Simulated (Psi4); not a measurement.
**wB97X/aug-cc-pVDZ run of CH2Cl2 (dichloromethane)**

Aim: the vertical ionisation energy of CH2Cl2 (dichloromethane) at wB97X/aug-cc-pVDZ, from 2 runs. 

Program for the calculation: Psi4 1.11.

1 further run of the same task is left out (set aside as unsound or not needed).

**The experiment to reproduce.**

NIST CCCBDB quotes, for the gas: dipole moment 1.6 D.

How close the calculation comes is told below.

## Step 1: Starting point

The species is CH2Cl2 (5 atoms), meant as a singlet with charge 0. SMILES: `ClCCl`. The shape is that of a PBE0-D4/def2-TZVP optimisation.

Bond lengths: Cl1–C2 1.762 Å, C2–Cl3 1.762 Å, C2–H4 1.086 Å, C2–H5 1.086 Å. Angles: Cl1–C2–Cl3 112.9°, Cl1–C2–H4 108.1°, Cl1–C2–H5 108.1°, Cl3–C2–H4 108.1°, Cl3–C2–H5 108.1°, H4–C2–H5 111.4°.

## Step 2: Energy and forces at wB97X/aug-cc-pVDZ

Contents of ch2cl2.xyz:

```xyz
5
CH2Cl2
Cl     1.630750    -0.338670     0.265360
C     -0.101090    -0.082670     0.062890
Cl    -0.474220     1.284450    -0.984760
H     -0.525010    -0.976700    -0.384090
H     -0.530410     0.113600     1.040610
```

Contents of run.py:

```python
import psi4

psi4.set_memory(1600000000)
psi4.set_num_threads(1)
psi4.set_output_file('run.log', False)

with open('ch2cl2.xyz') as f:
    atoms = ''.join(f.readlines()[2:])
geom = psi4.geometry('0 1\n' + atoms + 'symmetry c1')

psi4.set_options({
    'puream': True,
    'e_convergence': 1e-09,
    'd_convergence': 1e-08,
    'scf_type': 'pk',
    'dft_radial_points': 99,
    'dft_spherical_points': 590,
})

e = psi4.gradient('wb97x/aug-cc-pVDZ')
print('gradient / Eh bohr^-1')
print(e.np.round(6))
```

Started as:

```
$ python run.py
```

run.log, cut to the lines that bear on the results:

```text
[...]
  Running in c1 symmetry.
[...]
  Nuclear repulsion =  134.840211842416522
[...]
  Multiplicity = 1
[...]
  Nalpha       = 21
  Nbeta        = 21
[...]
    Number of basis functions: 95
[...]
   @RKS iter   1:  -959.67743305965178   -1.60756e-01   2.20783e-03 ADIIS/DIIS
[...]
   @RKS iter  11:  -959.70541913725776   -3.18323e-12   1.84522e-09 DIIS
[...]
    Orbital Energies [Eh]
    ---------------------
    Doubly Occupied:
       1A   -101.530431     2A   -101.530431     3A    -10.398654
       4A     -9.567092     5A     -9.567062     6A     -7.329294
       7A     -7.329291     8A     -7.318415     9A     -7.318414
      10A     -7.318020    11A     -7.318019    12A     -1.048385
      13A     -0.964029    14A     -0.793964    15A     -0.617042
      16A     -0.579317    17A     -0.558669    18A     -0.440662
      19A     -0.440142    20A     -0.418943    21A     -0.413389
[...]
  @RKS Final Energy:  -959.70541913725776
   => Energetics <=
    Nuclear Repulsion Energy =            134.8402118424165224
    One-Electron Energy =               -1591.2939467671981220
    Two-Electron Energy =                 544.1278789848591941
    DFT Exchange-Correlation Energy =     -47.3795631973353295
    Empirical Dispersion Energy =           0.0000000000000000
    VV10 Nonlocal Energy =                  0.0000000000000000
    Total Energy =                       -959.7054191372577634
[...]
 Multipole Moments:
 ------------------------------------------------------------------------------------
     Multipole            Electronic (a.u.)      Nuclear  (a.u.)        Total (a.u.)
 ------------------------------------------------------------------------------------
 L = 1.  Multiply by 2.5417464519 to convert [e a0] to [Debye]
 Dipole X            :          1.5949070           -2.0681857           -0.4732786
 Dipole Y            :          1.3042718           -1.6913130           -0.3870412
 Dipole Z            :         -0.9920897            1.2864929            0.2944032
 Magnitude           :                                                    0.6785770
[...]
  -Total Gradient:
     Atom            X                  Y                   Z
    ------   -----------------  -----------------  -----------------
       1       -0.004748830802     0.000248528356    -0.000208606532
       2        0.000982769229     0.000805205543    -0.000606567933
       3        0.000452326945    -0.003761124386     0.002879844913
       4        0.001669630320     0.003720906835     0.002020026946
       5        0.001694308818    -0.000972457695    -0.004115929490
[...]
```

The script printed:

```text
gradient / Eh bohr^-1
[[-0.004749  0.000249 -0.000209]
 [ 0.000983  0.000805 -0.000607]
 [ 0.000452 -0.003761  0.00288 ]
 [ 0.00167   0.003721  0.00202 ]
 [ 0.001694 -0.000972 -0.004116]]
```

Run time: 62 s. Hardware: 1 thread of Intel Xeon Platinum 8488C (Sapphire Rapids), shared host; peak memory 0.93 GiB.

## Step 3: The doublet cation at the same level

Contents of ch2cl2.json:

```json
{
  "schema_name": "qcschema_input",
  "schema_version": 1,
  "molecule": {
    "schema_name": "qcschema_molecule",
    "schema_version": 2,
    "symbols": ["Cl", "C", "Cl", "H", "H"],
    "geometry": [3.08167088, -0.63999355, 0.50145772, -0.19103241, -0.15622366, 0.11884488, -0.89614592, 2.42725872, -1.8609267, -0.99212511, -1.84569551, -0.72582491, -1.00232963, 0.21467289, 1.9664679],
    "molecular_charge": 1,
    "molecular_multiplicity": 2,
    "fix_symmetry": "c1",
    "fix_com": true,
    "fix_orientation": true
  },
  "driver": "gradient",
  "model": {
    "method": "wb97x",
    "basis": "aug-cc-pVDZ"
  },
  "keywords": {
    "reference": "uks",
    "puream": true,
    "e_convergence": 1e-09,
    "d_convergence": 1e-08,
    "scf_type": "pk",
    "dft_radial_points": 99,
    "dft_spherical_points": 590,
    "maxiter": 100,
    "scf_properties": ["WIBERG_LOWDIN_INDICES", "MULLIKEN_CHARGES", "DIPOLE"]
  }
}
```

Started as:

```
$ psi4 --qcschema ch2cl2.json -n 1 --memory 1600MB
```

stdout, cut to the lines that bear on the results:

```text
[...]
  Running in c1 symmetry.
[...]
  Nuclear repulsion =  134.840211887905980
[...]
  Multiplicity = 2
[...]
  Nalpha       = 21
  Nbeta        = 20
[...]
    Number of basis functions: 95
[...]
   @UKS iter   1:  -959.25817656900813    2.58501e-01   1.83040e-03 DIIS/ADIIS
[...]
   @UKS iter  13:  -959.28287950599315   -2.38742e-12   8.09861e-09 DIIS
[...]
   @S^2 Observed:                7.536906014E-01
[...]
  @UKS Final Energy:  -959.28287950599315
   => Energetics <=
    Nuclear Repulsion Energy =            134.8402118879059799
    One-Electron Energy =               -1579.8441729943624523
    Two-Electron Energy =                 532.9102001858625499
    DFT Exchange-Correlation Energy =     -47.1891185853991999
    Empirical Dispersion Energy =           0.0000000000000000
    VV10 Nonlocal Energy =                  0.0000000000000000
    Total Energy =                       -959.2828795059931508
[...]
 Multipole Moments:
 ------------------------------------------------------------------------------------
     Multipole            Electronic (a.u.)      Nuclear  (a.u.)        Total (a.u.)
 ------------------------------------------------------------------------------------
 L = 1.  Multiply by 2.5417464519 to convert [e a0] to [Debye]
 Dipole X            :        -33.7524785           34.0132751            0.2607966
 Dipole Y            :        -27.6018668           27.8151433            0.2132765
 Dipole Z            :         20.9950362          -21.1572604           -0.1622242
 Magnitude           :                                                    0.3739230
[...]
  -Total Gradient:
     Atom            X                  Y                   Z
    ------   -----------------  -----------------  -----------------
       1        0.018635673849     0.001375672925    -0.000982189522
       2       -0.039730350499    -0.032489402619     0.024717139629
       3        0.001183830734     0.014833363605    -0.011347085630
       4        0.009930826456     0.016367254080     0.004529458885
       5        0.010013879416    -0.000059195616    -0.016938388133
[...]
```

The result, in JSON:

```text
{
 "driver": "gradient",
 "model": {
  "method": "wb97x",
  "basis": "aug-cc-pVDZ"
 },
 "success": true,
 "return_result": [0.018635673848760415, 0.001375672925057761, -0.0009821895221024668, -0.039730350499135335, -0.03248940261925564, 0.024717139629036846, 0.0011838307341188944, 0.01483336360514527, -0.01134708562986117, 0.009930826456031654, 0.01636725408011669, 0.00452945888535225, 0.010013879416283171, -5.919561557200109e-05, -0.016938388133334065],
 "properties": {
  "calcinfo_nbasis": 95,
  "calcinfo_nmo": 95,
  "calcinfo_nalpha": 21,
  "calcinfo_nbeta": 20,
  "calcinfo_natom": 5,
  "nuclear_repulsion_energy": 134.84021188790598,
  "return_energy": -959.2828795059932,
  "return_gradient": [0.018635673848760415, 0.001375672925057761, -0.0009821895221024668, -0.039730350499135335, -0.03248940261925564, 0.024717139629036846, 0.0011838307341188944, 0.01483336360514527, -0.01134708562986117, 0.009930826456031654, 0.01636725408011669, 0.00452945888535225, 0.010013879416283171, -5.919561557200109e-05, -0.016938388133334065],
  "scf_one_electron_energy": -1579.8441729943625,
  "scf_two_electron_energy": 532.9102001858625,
  "scf_xc_energy": -47.1891185853992,
  "scf_dipole_moment": [0.26079661007431554, 0.21327651258789615, -0.16222422498507427],
  "scf_total_energy": -959.2828795059932,
  "scf_total_gradient": [0.018635673848760415, 0.001375672925057761, -0.0009821895221024668, -0.039730350499135335, -0.03248940261925564, 0.024717139629036846, 0.0011838307341188944, 0.01483336360514527, -0.01134708562986117, 0.009930826456031654, 0.01636725408011669, 0.00452945888535225, 0.010013879416283171, -5.919561557200109e-05, -0.016938388133334065],
  "scf_iterations": 13
 }
}
```

It took 72 s on 1 thread of Intel Xeon Platinum 8488C (Sapphire Rapids), shared host; peak memory 0.91 GiB.

## Step 4: Outcome

Level: wB97X/aug-cc-pVDZ.

```
                                          quantity          value
                      singlet CH2Cl2: total energy  -959.70542 Eh
                     singlet CH2Cl2: dipole moment         1.72 D
                       singlet CH2Cl2: HOMO energy      -11.25 eV
                       singlet CH2Cl2: LUMO energy        1.13 eV
                     singlet CH2Cl2: HOMO–LUMO gap       12.38 eV
          singlet CH2Cl2: largest force on an atom     0.245 eV/Å
                      doublet cation: total energy  -959.28288 Eh
doublet cation: HOMO energy (highest over α and β)      -17.42 eV
 doublet cation: LUMO energy (lowest over α and β)      -11.77 eV
                              doublet cation: ⟨S²⟩          0.754
          doublet cation: largest force on an atom     2.929 eV/Å
vertical ionisation energy (to the doublet cation)      11.498 eV
```

In words: Removing an electron at fixed nuclei costs 11.50 eV (1109 kJ/mol). −ε(HOMO) before ionisation, 11.25 eV, is 0.25 eV below this ionisation energy. At wB97X/aug-cc-pVDZ: The measured dipole moment is 1.60 D (NIST CCCBDB); the computed value is 0.12 D (8 %) too high.
